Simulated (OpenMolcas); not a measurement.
**HBS (hydrogen boron sulfide) at OLYP/ANO-R2 (sfX2C)**

What is the vertical ionisation energy of HBS (hydrogen boron sulfide) at OLYP/ANO-R2 (sfX2C)? 

Program for the calculation: OpenMolcas 26.06.

**Measured values to compare with.**

From NIST CCCBDB, for the gas: dipole moment 1.3 D.

The results are compared with them further down.

## Step 1: The molecule

HBS: 3 atoms, total charge 0, spin state singlet. SMILES: `B=S`. Geometry: relaxed at PBE0-D4/def2-TZVP.

Bond lengths: B1–S2 1.598 Å, B1–H3 1.175 Å. Angles: S2–B1–H3 180.0°.

## Step 2: Energy and forces at OLYP/ANO-R2 (sfX2C)

File mol.xyz:

```xyz
3

B     -0.038660    -0.014560     0.134750
S      0.399170     0.147640    -1.393290
H     -0.360510    -0.133080     1.258530
```

File job.input:

```
&GATEWAY
COORD
mol.xyz
BASIS
ANO-R2
GROUP
NoSym
RX2C
&SEWARD
EXPERT
&SCF
KSDFT
OLYP
PRORBITALS
1 1
&ALASKA
```

Started as:

```sh
$ export MOLCAS_MEM=1860
$ pymolcas job.input > job.log
```

Log:

```text
--- Start Module: gateway ---
[...]
--- Stop Module: gateway /rc=_RC_ALL_IS_WELL_ ---
[...]
 ###    WARNING:  EXPERT option is ON!                                       ###
 ###############################################################################
               SEWARD will generate:
[...]
      Basis functions           86
[...]
--- Start Module: scf ---
[...]
       Convergence after  12 Iterations
[...]
::    Total KS-DFT energy                            -424.7841466155
[...]
      Total spin, S                                     0.0000000000
[...]
      Total electronic charge=   22.000000
      Total            charge=   -0.000000
[...]
      Dipole Moment (debye):
      Origin of the operator (angstrom)=    0.2722    0.1006   -0.9501
                   X= -3.3263E-01               Y= -1.2314E-01               Z=  1.1609E+00           Total=  1.2139E+00
      Quadrupole Moment (debye*angstrom):
[...]
--- Stop Module: scf /rc=_RC_ALL_IS_WELL_ ---
[...]
--- Start Module: alaska ---
[...]
 *              Molecular gradients               *
 **************************************************
  Irreducible representation: a
 ------------------------------------------------------------------------------------------
                              X                       Y                       Z
 ------------------------------------------------------------------------------------------
  B1                2.08414300361115E-03    7.38581179554387E-04   -7.29785002996231E-03
  S2               -2.74172493259961E-03   -1.00094719561716E-03    9.57932944151807E-03
  H3                6.57581928978079E-04    2.62366016065607E-04   -2.28147941157464E-03
 ------------------------------------------------------------------------------------------
--- Stop Module: alaska /rc=_RC_ALL_IS_WELL_ ---
[...]
```

Run time: 20 s. Hardware: 1 thread of Arm Neoverse V1, shared host; peak memory 0.52 GiB.

## Step 3: The doublet cation at the same level

mol.xyz is that of step 2.

File job.inp:

```
* BHS Kohn-Sham DFT

&GATEWAY
  COORD=mol.xyz
  BASIS=ANO-R2
  GROUP=NoSym
  RX2C

&SEWARD
  EXPERT

&SCF
  UHF
  CHARGE=1
  SPIN=2
  KSDFT=OLYP
  PRORBITALS=1 1

&ALASKA
```

Started as:

```sh
$ export MOLCAS_MEM=1860
$ pymolcas job.inp > job.log
```

Log:

```text
--- Start Module: gateway ---
[...]
--- Stop Module: gateway /rc=_RC_ALL_IS_WELL_ ---
[...]
 ###    WARNING:  EXPERT option is ON!                                       ###
 ###############################################################################
               SEWARD will generate:
[...]
      Basis functions           86
[...]
--- Start Module: scf ---
[...]
       Convergence after  22 Iterations
[...]
::    Total KS-DFT energy                            -424.3782020956
[...]
      Total spin, S                                     0.5019638707
[...]
      Total electronic charge=   21.000000
      Total            charge=    1.000000
[...]
      Dipole Moment (debye):
      Origin of the operator (angstrom)=    0.2722    0.1006   -0.9501
                   X= -5.7822E-01               Y= -2.1456E-01               Z=  2.0177E+00           Total=  2.1099E+00
      Center of Charge (angstrom)
[...]
--- Stop Module: scf /rc=_RC_ALL_IS_WELL_ ---
[...]
--- Start Module: alaska ---
[...]
 *              Molecular gradients               *
 **************************************************
  Irreducible representation: a
 ------------------------------------------------------------------------------------------
                              X                       Y                       Z
 ------------------------------------------------------------------------------------------
  B1                2.20118758119203E-02    8.13004467130174E-03   -7.68397881877974E-02
  S2               -2.24670546778110E-02   -8.31243907321833E-03    7.84184655822813E-02
  H3                4.55178865900796E-04    1.82394401916849E-04   -1.57867739452100E-03
 ------------------------------------------------------------------------------------------
--- Stop Module: alaska /rc=_RC_ALL_IS_WELL_ ---
[...]
```

Wall time 27 s (1 thread of Arm Neoverse V1, shared host); peak memory 0.52 GiB.

## Step 4: What came out

At OLYP/ANO-R2 (sfX2C):

| quantity | value |
| --- | --- |
| singlet HBS: total energy | -424.78415 Eh |
| singlet HBS: dipole moment | 1.21 D |
| singlet HBS: HOMO energy | -7.23 eV |
| singlet HBS: LUMO energy | -1.89 eV |
| singlet HBS: HOMO–LUMO gap | 5.34 eV |
| singlet HBS: largest force on an atom | 0.515 eV/Å |
| doublet cation: total energy | -424.37820 Eh |
| doublet cation: HOMO energy (highest over α and β) | -15.27 eV |
| doublet cation: LUMO energy (lowest over α and β) | -14.82 eV |
| doublet cation: ⟨S²⟩ | 0.754 |
| doublet cation: largest force on an atom | 4.216 eV/Å |
| vertical ionisation energy (to the doublet cation) | 11.046 eV |

Removing an electron at fixed nuclei costs 11.05 eV (255 kcal/mol). The largest force (singlet HBS) is 0.51 eV/Å: the shape isn't a stationary point for this species at this level. The negative HOMO energy of the first species, 7.23 eV, lies 3.82 eV below that difference. Mulliken charges (singlet HBS) run from -0.09 on B1 to +0.15 on H3. At OLYP/ANO-R2: Experiment gives 1.30 D for the dipole moment (NIST CCCBDB), so the computed value is 0.09 D (7 %) too low. Mulliken charges (doublet cation) run from +0.25 on H3 to +0.48 on S2; they depend strongly on the basis.
